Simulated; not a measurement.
With plane-wave PAW r²SCAN, MgSe in the rock salt structure (Fm-3m) relaxes to a = 5.472 Å. Mg has 6 nearest neighbours from 2.74 Å (octahedral); Se has 6 nearest neighbours from 2.74 Å (octahedral). Its formation energy from the elements is -1.46 eV/atom, with no fitted shifts.

The Kohn–Sham gap is 2.48 eV (indirect). The valence maximum lies at Γ and the conduction minimum at X (3 equivalent valleys). The screened hybrid HSE06 puts the gap at 2.66 eV. Gap from r²SCAN with spin–orbit coupling: 2.34 eV. The electron mass is 0.25, 0.25, 0.48 mₑ (principal values).

An equation-of-state fit gives a bulk modulus of 66.2 GPa. Bader charges are Mg +1.69, Se -1.69 e.

Measured, for comparison: a (Å) 5.460 [room temperature; as given in M J Lucero, T M Henderson, G E Scuseria, Journal of Physics Condensed Matter (2012), arXiv:1111.4515] against 5.472; ΔH_f (eV/atom) -1.52 [room temperature; 298 K; as given in Yubo Zhang, Daniil A. Kitchaev, Julia Yang et al., npj Computational Materials (2018), doi:10.1038/s41524-018-0065-z] against -1.46. The calculation is for a static lattice.

The r²SCAN relaxation kept the symmetry of its start. The volume moved by -30 % from the start of the relaxation. The references are the lowest solids computed at this level, not always the standard phases. Scalar-relativistic: spin–orbit coupling is off unless named, which matters more the heavier the elements.

Potentials: the later of the program's two PAW sets.
